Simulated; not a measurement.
## Si2N2O, first-principles data

Si2N2O:
```
Si2N2O
1.0
    4.46074    -2.75861     0.00000
    4.46074     2.75861     0.00000
    0.00000     0.00000     4.86510
Si N O
4 4 2
Direct
  0.02568   0.32750   0.27109
  0.97432   0.67250   0.77109
  0.67250   0.97432   0.27109
  0.32750   0.02568   0.77109
  0.09410   0.34219   0.61626
  0.90590   0.65781   0.11626
  0.65781   0.90590   0.61626
  0.34219   0.09410   0.11626
  0.78774   0.21226   0.21804
  0.21226   0.78774   0.71804
```

Space group Cmc2_1 (No. 36); conventional cell a = 8.921 Å, b = 5.517 Å, c = 4.865 Å, α = β = γ = 90.00°.

Method: DFT-PBEsol with PAW potentials. The cell and atoms are relaxed at this level. Other levels are named where they apply.

Cell and energy:

```yaml
volume_per_atom: 11.97 Å³
density: 2.78 g/cm³
Formation energy from the elements (no fitted shifts): -1.71 eV/atom
```

Electronic structure:

```yaml
band_gap: 4.94 eV (direct)
valence_band_maximum: at Γ
conduction_band_minimum: at Γ
electron_effective_mass: 0.43, 0.46, 0.49 mₑ (principal values)
hole_effective_mass: 1.7, 2.6, 3.4 mₑ (principal values)
HSE06 gap on the PBEsol cell: 6.54 eV
```

Mechanics:

```yaml
Elastic constants (relaxed ions, GPa): C11 = 296, C22 = 228, C33 = 307, C12 = 72.7, C13 = 47.0, C23 = 31.6, C44 = 131, C55 = 57.4, C66 = 72.8
mechanical_stability: stable (all eigenvalues of C positive)
hill_bulk_and_shear_moduli: 125 and 92.6 GPa
Young's modulus: 223 GPa
Poisson's ratio: 0.20
debye_temperature_from_the_elastic_constants: 829 K
Piezoelectric stress constants (proper, relaxed ions, C/m²): e15 = -0.18, e24 = -0.15, e31 = -0.24, e32 = -0.13, e33 = 0.37
```

Dielectric response:

```yaml
Electronic dielectric constant ε∞ (DFPT): 3.18 (xx), 3.44 (yy), 3.59 (zz)
Born charges (a third of the trace): Si +3.34, N -2.34, O -1.99 e
Largest static χ(2) component: 2.2 pm/V
```

Measured values beside these (the calculation is for a static lattice, so differences also hold thermal and zero-point effects unless the basis says static lattice):

```tsv
quantity	measured	PBEsol	basis and source
gap (eV)	5.40	4.94; HSE06 6.54	optical gap; temperature not stated; as given in arXiv:2009.06932
ΔH_f (eV/atom)	-1.96	-1.71	room temperature; 298 K; as given in McBride, Gordon, Reno, NASA TM-4513 (1993)
```

The first step of the workflow began from a Materials Project structure, measured or hypothetical; the Crystallography Open Database files this formula in space group No. 36, but the cells were not matched. Whether it is the stable phase at ambient conditions was not checked. Symmetry was held in the PBEsol relaxation; whether a distortion lowers the energy is not shown. Signs of piezoelectric constants follow the polarity of the cell as given. The references are the lowest solids computed at this level, not always the standard phases (solids in place of the gases).

Potentials: the earlier of the program's two PAW sets. The files were generated under PBE; for other functionals the program regenerates the frozen cores, and for LDA and PBEsol the local potential too.
